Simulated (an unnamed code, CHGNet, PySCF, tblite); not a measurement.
# Equilibrium lattice constant a of zinc-blende InP: levels of theory against measurement

Reference value: 5.858 Å (measured, static lattice: zero-point anharmonic expansion removed; as tabulated in Mejia-Rodriguez and Trickey (2018), arXiv:1807.09216).

| level (code) | value (Å) | error (%) |
|---|---|---|
| IPEA1-xTB (tblite) | 6.071 | +3.64 |
| CHGNet 0.3.0 | 5.958 | +1.71 |
| LDA (unnamed code) | 5.827 | -0.53 |
| PBE (unnamed code) | 5.959 | +1.72 |
| HSE06 (unnamed code) | 5.901 | +0.73 |
| Hartree–Fock (unnamed code) | 5.979 | +2.07 |
| MP2 (PySCF) | 5.966 ± 0.02 | +1.84 |

Leaving aside IPEA1-xTB (doubt noted below): Once the reference is moved by up to 0.10 % (a margin picked here for doubts on the reference and the settings) and values within 0.10 % count as equal, the nearest can be LDA (-0.53 %) or HSE06 (+0.73 %). Farthest off among them can be Hartree–Fock (+2.07 %) or MP2 (+1.84 %), which MP2's bar doesn't separate. Every level misses the reference by more than 0.3 %.

A ± on a computed value is a rough bar: the spread of its extrapolation, a floor set from checks against published values, or a statistical error. IPEA1-xTB: this parameter set was refitted to ionisation energies, not structures. IPEA1-xTB: the run uses a supercell at the zone centre in place of a k mesh. MP2: the In 4d shell is left out of the correlation, which can make the lattice constant too large; the bar doesn't cover this. Cutoffs and k meshes differ between the levels. The unnamed code's density-functional and Hartree–Fock values are scalar-relativistic unless marked +SOC, with PAW data made under PBE.

Machine-learned potentials (CHGNet 0.3.0) are trained on DFT data: a solid inside that data is no test of them.

Differences are worked out from the printed values.

The unnamed code is a program for electronic structure.
